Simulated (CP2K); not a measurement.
# HF (hydrogen fluoride) at wB97X/cc-pVTZ

What is the energy change on altering one bond length of HF (hydrogen fluoride) at wB97X/cc-pVTZ? 

Program for the calculation: CP2K 2026.2.

2 further runs of the same task are left out: 2 that didn't finish.

**What was measured.**

NIST CCCBDB quotes, for the gas: dipole moment 1.82 D.

The results are compared with them further down.

### 1 The system as given

HF: 2 atoms, total charge 0, spin state singlet. SMILES: `F`. The coordinates come from a PBE0-D4/def2-TZVP relaxation.

Bond lengths: F1–H2 0.920 Å.

### 2 A single-point energy at wB97X/cc-pVTZ

The input, run.inp:

```
&GLOBAL
  PROJECT_NAME run
  RUN_TYPE ENERGY
  PRINT_LEVEL MEDIUM
&END GLOBAL

&FORCE_EVAL
  METHOD Quickstep
  &DFT
    BASIS_SET_FILE_NAME ./cc_pvtz.basis
    POTENTIAL_FILE_NAME POTENTIAL
    &QS
      METHOD GAPW
      EPS_DEFAULT 1.0E-10
    &END QS
    # plane-wave cutoff in Ry
    &MGRID
      CUTOFF 280
      REL_CUTOFF 50
      NGRIDS 4
    &END MGRID
    # cluster boundary conditions
    &POISSON
      PERIODIC NONE
      POISSON_SOLVER MULTIPOLE
    &END POISSON
    &SCF
      SCF_GUESS ATOMIC
      EPS_SCF 1.0E-07
      MAX_SCF 80
      ADDED_MOS 5
      &DIAGONALIZATION
        ALGORITHM STANDARD
      &END DIAGONALIZATION
      &MIXING
        METHOD DIRECT_P_MIXING
        ALPHA 0.4
      &END MIXING
    &END SCF
    # functional
    &XC
      &XC_FUNCTIONAL
        &HYB_GGA_XC_WB97X
        &END HYB_GGA_XC_WB97X
      &END XC_FUNCTIONAL
      &HF
        FRACTION 1.0
        &SCREENING
          EPS_SCHWARZ 1.0E-10
        &END SCREENING
        &INTERACTION_POTENTIAL
          POTENTIAL_TYPE MIX_CL
          SCALE_COULOMB 0.157706
          SCALE_LONGRANGE 0.842294
          OMEGA 0.3
        &END INTERACTION_POTENTIAL
        &MEMORY
          MAX_MEMORY 1050
        &END MEMORY
      &END HF
    &END XC
    &PRINT
      &MOMENTS
        PERIODIC F
        REFERENCE COM
        MAX_MOMENT 1
      &END MOMENTS
      &MO ON
        ENERGIES T
        OCCUPATION_NUMBERS T
        NDIGITS 6
        &EACH
          QS_SCF 0
        &END EACH
        ADD_LAST NUMERIC
      &END MO
      &LOWDIN ON
      &END LOWDIN
      &HIRSHFELD OFF
      &END HIRSHFELD
    &END PRINT
  &END DFT
  &SUBSYS
    # vacuum box
    &CELL
      ABC 7.8 7.3 7.4
      PERIODIC NONE
    &END CELL
    &COORD
      UNIT bohr
      F     -0.7369932     0.2732544    -0.3711422
      H      0.7369932    -0.2732544     0.3711422
    &END COORD
    &TOPOLOGY
      &CENTER_COORDINATES
      &END CENTER_COORDINATES
    &END TOPOLOGY
    &KIND F
      BASIS_SET cc-pVTZ
      POTENTIAL ALL
      LEBEDEV_GRID 194
      RADIAL_GRID 100
    &END KIND
    &KIND H
      BASIS_SET cc-pVTZ
      POTENTIAL ALL
      LEBEDEV_GRID 194
      RADIAL_GRID 100
    &END KIND
  &END SUBSYS
&END FORCE_EVAL
```

Run with:

```sh
OMP_NUM_THREADS=1 cp2k.psmp -i run.inp -o run.out
```

Log:

```text
CP2K| version string:                                       CP2K version 2026.2
[...]
 GLOBAL| Method name                                                        CP2K
[...]
 GLOBAL| Run type                                                         ENERGY
[...]
 DFT| Spin restricted Kohn-Sham (RKS) calculation                            RKS
 DFT| Multiplicity                                                             1
[...]
 DFT| Charge                                                                   0
[...]
 FUNCTIONAL| HYB_GGA_XC_WB97X:
[...]
 QS| Method:                                                                GAPW
[...]
 QS| Density cutoff [a.u.]:                                                140.0
[...]
 QS| Relative density cutoff [a.u.]:                                        25.0
[...]
                             - Atoms:                                          2
[...]
                             - Spherical basis functions:                     44
[...]
 Number of electrons:                                                         10
[...]
     1 P_Mix/Diag. 0.40E+00    1.6     0.98043651      -100.3384937827 -1.00E+02
[...]
    16 DIIS/Diag.  0.67E-07    0.4     0.00000003      -100.4585737128 -9.95E-14
  *** SCF run converged in    16 steps ***
[...]
  Overlap energy of the core charge distribution:               0.00000002274702
  Self energy of the core charge distribution:               -105.97386364366757
  Core Hamiltonian energy:                                     -4.09069838769836
  Hartree energy:                                              24.15600179769933
  Exchange-correlation energy:                                 -3.05775098305108
  Hartree-Fock Exchange energy:                                -3.00206913254825
[...]
                     Mulliken Population Analysis
 #  Atom  Element  Kind  Atomic population                           Net charge
       1     F        1          9.307295                             -0.307295
       2     H        2          0.692705                              0.307295
 # Total charge                             10.000000                 -0.000000
[...]
  Dipole moment [Debye]
    X=  0.1553841E+01 Y= -0.5765520E+00 Z=  0.7824420E+00  Total=      1.8327707
 ENERGY| Total FORCE_EVAL ( QS ) energy [hartree]           -100.458573712824659
[...]
```

Run time: 8.1 s. Hardware: 1 thread of Arm Neoverse V1, shared host; peak memory 0.33 GiB.

### 3 The distorted shape at the same level

The input, mol.inp:

```
&FORCE_EVAL
 METHOD QS
 &DFT
  BASIS_SET_FILE_NAME ./cc_pvtz.basis
  POTENTIAL_FILE_NAME POTENTIAL
  &QS
   METHOD GAPW
   EPS_DEFAULT 1.0E-10
  &END QS
  &MGRID
   CUTOFF 280
   REL_CUTOFF 50
   NGRIDS 4
  &END MGRID
  ! isolated system
  &POISSON
   PERIODIC NONE
   POISSON_SOLVER MULTIPOLE
  &END POISSON
  ! SCF settings
  &SCF
   SCF_GUESS ATOMIC
   EPS_SCF 1.0E-07
   MAX_SCF 150
   ADDED_MOS 5
   &DIAGONALIZATION
    ALGORITHM STANDARD
   &END DIAGONALIZATION
   &MIXING
    METHOD DIRECT_P_MIXING
    ALPHA 0.4
   &END MIXING
  &END SCF
  ! exchange and correlation
  &XC
   &XC_FUNCTIONAL
    &HYB_GGA_XC_WB97X
    &END HYB_GGA_XC_WB97X
   &END XC_FUNCTIONAL
   ! exact exchange
   &HF
    FRACTION 1.0
    &SCREENING
     EPS_SCHWARZ 1.0E-10
    &END SCREENING
    &INTERACTION_POTENTIAL
     POTENTIAL_TYPE MIX_CL
     SCALE_COULOMB 0.157706
     SCALE_LONGRANGE 0.842294
     OMEGA 0.3
    &END INTERACTION_POTENTIAL
    &MEMORY
     MAX_MEMORY 1050
    &END MEMORY
   &END HF
  &END XC
  &PRINT
   &MOMENTS
    PERIODIC F
    REFERENCE COM
    MAX_MOMENT 1
   &END MOMENTS
   &MO ON
    ENERGIES T
    OCCUPATION_NUMBERS T
    NDIGITS 6
    &EACH
     QS_SCF 0
    &END EACH
    ADD_LAST NUMERIC
   &END MO
   &LOWDIN ON
   &END LOWDIN
   &HIRSHFELD OFF
   &END HIRSHFELD
  &END PRINT
 &END DFT
 &SUBSYS
  ! box in angstrom
  &CELL
   ABC 7.9 7.3 7.5
   PERIODIC NONE
  &END CELL
  &COORD
   SCALED T
   F    0.44322544   0.52278041   0.46988407
   H    0.55677456   0.47721959   0.53011593
  &END COORD
  &KIND F
   BASIS_SET cc-pVTZ
   POTENTIAL ALL
   LEBEDEV_GRID 194
   RADIAL_GRID 100
  &END KIND
  &KIND H
   BASIS_SET cc-pVTZ
   POTENTIAL ALL
   LEBEDEV_GRID 194
   RADIAL_GRID 100
  &END KIND
 &END SUBSYS
&END FORCE_EVAL

&GLOBAL
 PROJECT_NAME mol
 RUN_TYPE ENERGY
 PRINT_LEVEL MEDIUM
&END GLOBAL
```

Run with:

```sh
OMP_NUM_THREADS=1 cp2k.psmp mol.inp > mol.out
```

Log:

```text
CP2K| version string:                                       CP2K version 2026.2
[...]
 GLOBAL| Method name                                                        CP2K
[...]
 GLOBAL| Run type                                                         ENERGY
[...]
 DFT| Spin restricted Kohn-Sham (RKS) calculation                            RKS
 DFT| Multiplicity                                                             1
[...]
 DFT| Charge                                                                   0
[...]
 FUNCTIONAL| HYB_GGA_XC_WB97X:
[...]
 QS| Method:                                                                GAPW
[...]
 QS| Density cutoff [a.u.]:                                                140.0
[...]
 QS| Relative density cutoff [a.u.]:                                        25.0
[...]
                             - Atoms:                                          2
[...]
                             - Spherical basis functions:                     44
[...]
 Number of electrons:                                                         10
[...]
     1 P_Mix/Diag. 0.40E+00    1.6     0.84733426      -100.2521654642 -1.00E+02
[...]
    16 DIIS/Diag.  0.40E-07    0.4     0.00000004      -100.4425984942 -1.42E-13
  *** SCF run converged in    16 steps ***
[...]
  Overlap energy of the core charge distribution:               0.00000000006691
  Self energy of the core charge distribution:               -105.97386364366757
  Core Hamiltonian energy:                                     -4.28741471085392
  Hartree energy:                                              24.31380845480069
  Exchange-correlation energy:                                 -3.01676050483893
  Hartree-Fock Exchange energy:                                -2.98745921929581
[...]
                     Mulliken Population Analysis
 #  Atom  Element  Kind  Atomic population                           Net charge
       1     F        1          9.348473                             -0.348473
       2     H        2          0.651527                              0.348473
 # Total charge                             10.000000                  0.000000
[...]
  Dipole moment [Debye]
    X=  0.1733913E+01 Y= -0.6428868E+00 Z=  0.8753827E+00  Total=      2.0459847
 ENERGY| Total FORCE_EVAL ( QS ) energy [hartree]           -100.442598494216298
[...]
```

Wall time 8.4 s (1 thread of Arm Neoverse V1, shared host); peak memory 0.33 GiB.

### 4 Results

At wB97X/cc-pVTZ:

| quantity | value |
| --- | --- |
| first shape: total energy | -100.45857 Eh |
| first shape: dipole moment | 1.83 D |
| first shape: HOMO energy | -14.04 eV |
| first shape: LUMO energy | 3.45 eV |
| first shape: HOMO–LUMO gap | 17.49 eV |
| distorted shape: total energy | -100.44260 Eh |
| distorted shape: dipole moment | 2.05 D |
| distorted shape: HOMO energy | -13.72 eV |
| distorted shape: LUMO energy | 2.40 eV |
| distorted shape: HOMO–LUMO gap | 16.12 eV |
| energy change with the F1–H2 bond stretched from 0.920 to 1.058 Å | 0.435 eV |

With the F1–H2 bond stretched from 0.920 to 1.058 Å the energy rises by 0.43 eV (41.9 kJ/mol). The first shape isn't relaxed at this level, so the change isn't measured from a minimum. The measured dipole moment is 1.82 D (NIST CCCBDB); the computed value is 0.01 D (0.7 %) too high.
